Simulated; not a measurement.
# BSiH (singlet): inputs that go wrong at angle Si1–B2–H3 = 69.2°

2 inputs are run for BSiH (singlet) as typed; the log has to tell whether the result can be used and what must change.

The runs use an electronic-structure code, Gaussian basis; the settings change from run to run.

11 further runs of the same task are left out: 1 for a mislabelled method, 6 that didn't finish, 4 set aside as unsound or not needed.

### Step 1. The system

The geometry derives from a PBE0/def2-TZVP stationary point (not a proven minimum). One angle is set to the value named; bond lengths are kept.

3 atoms, charge 0, spin multiplicity 1.

Atoms are counted from 1 here; the program's logs count them from 0.

Bond lengths: Si1–B2 1.895 Å, B2–H3 1.186 Å. Angles: Si1–B2–H3 69.2°.

### Step 2. Try 1

in.yaml

```yaml
crystal:
  periodic: [false, false, false]
  atoms:
    - {symbol: Si, position_ang: [-1.122591, 0.300000, -0.440403]}
    - {symbol: B, position_ang: [-1.122591, 0.000000, -0.740403]}
    - {symbol: H, position_ang: [-0.146379, 0.000000, -1.413846]}
basis:
  gaussian: {orbitals: 6-31G}
magnetization: {spin_polarized: false}
correlation: {method: ccsd_t, electrons: outside_noble_gas}
accuracy: high
```

Run with:

```bash
dft run in.yaml --threads 1 --pin off --events-out ev --progress --plain --max-ram 2393MiB
```

The program printed, shortened:

```text
Functional definition: HF
  name "HF"
  cite "Fock, Z. Phys. 61, 126 (1930) doi:10.1007/BF01340294"
  parent pbe
[...]
501 factors; integrals over basis functions are off by at most 3.6e-9 eV
[...]
mean field -8159.19852062 eV, -299.8450151295 hartree, gradient 1.2e-8 eV, S^2 0.000000; 0 other end points of the search recorded, 0 dependent functions left out
6 core orbitals not correlated: weight in the atoms' cores, before any rotation towards them, 0.979 or more for the frozen orbitals, at most 0.011 for the correlated occupied ones
reference -8159.19852062 eV, -299.8450151295 hartree; 4, 4 occupied and 14, 14 virtual orbitals, 501 factors
second order -1.98311557 eV of doubles, -0.00000000 eV of singles
cycle   1  -2.32353249 eV  change   -3.4e-1 eV  update   5.0e-2
[...]
cycle  18  -2.46244627 eV  change   8.4e-11 eV  update  3.1e-10
perturbative correction -0.04150345 eV, -0.0015252235 hartree
Total energy: -8161.70247034 eV, -299.9370335844 hartree
```

It took 0.18 s on 1 thread of AMD EPYC 9R45, shared host.

What is wrong: The run converged, which proves nothing about the input. One atom lies on top of another. The shortest distance is 0.42 Å, against 1.19 Å in the geometry of step 1. Its energy belongs to another geometry. Cure: restore its position.

### Step 3. Try 2

in.yaml

```yaml
crystal:
  periodic: [false, false, false]
  atoms:
    - {symbol: Si, position_ang: [0.437374, 0.000000, 0.335745]}
    - {symbol: B, position_ang: [-1.122591, 0.000000, -0.740403]}
    - {symbol: H, position_ang: [-0.146379, 0.000000, -1.413846]}
basis:
  gaussian: {orbitals: 6-31G, fitting: {mean_field: def2-universal-jkfit}}
correlation: {active_space: {window: {electrons: 2, orbitals: 2}, states: [{multiplicity: 1, irrep: E1u, weights: [1]}]}}
scf: {lower_state_search: light}
```

Launched as before.

The program printed:

```text
Functional definition: HF
  name "HF"
  cite "Fock, Z. Phys. 61, 126 (1930) doi:10.1007/BF01340294"
  parent pbe
  exchange = exact_x
  correlation = 0
the irreps are read with x along [1.000, -0.000, 0.000], y along [0.000, 0.000, -1.000] and z along [0.000, 1.000, 0.000] of the geometry given
221 factors; integrals over basis functions are off by at most 4.7e-2 eV
mean field evaluation 1: about -8541.4955 eV, gradient 7.4e0 eV
mean field evaluation 2: about -8541.8886 eV, gradient 2.9e0 eV
mean field evaluation 4: about -8542.0054 eV, gradient 9.5e-1 eV
mean field evaluation 8: about -8542.0252 eV, gradient 2.2e-6 eV
mean field evaluation 16: about -8541.7236 eV, gradient 2.9e0 eV
mean field evaluation 32: about -8541.1609 eV, gradient 1.8e-1 eV
mean field -8542.02515782 eV, -313.9136345572 hartree, gradient 2.2e-6 eV, S^2 0.000000; 6 other end points of the search recorded, 0 dependent functions left out
reference -8542.02515782 eV, -313.9136345572 hartree; 10, 10 occupied and 14, 14 virtual orbitals, 221 factors
Error: the irrep E1u is not accepted for these orbitals, which take A', A'', or 1 to 2
```

Run time: 0.09 s. Hardware: 1 thread of AMD EPYC 9R45, shared host.

Diagnosis: The run stopped with an error. The symmetry label isn't in the molecule's group. To mend it, name an irrep that the log lists.

### Step 4. Summary

| try | level | ended | cause | time |
| --- | --- | --- | --- | --- |
| 1 | CCSD(T) on RHF/6-31G | converged | one atom lies on top of another | 0.18 s |
| 2 | CASSCF(2,2)/6-31G | stopped by an error | the symmetry label isn't in the molecule's group | 0.09 s |

1 converged, 1 stopped by an error. The input that converges on a wrong geometry or spin is the dangerous one: no error points at it, so geometry and ⟨S²⟩ have to be checked.
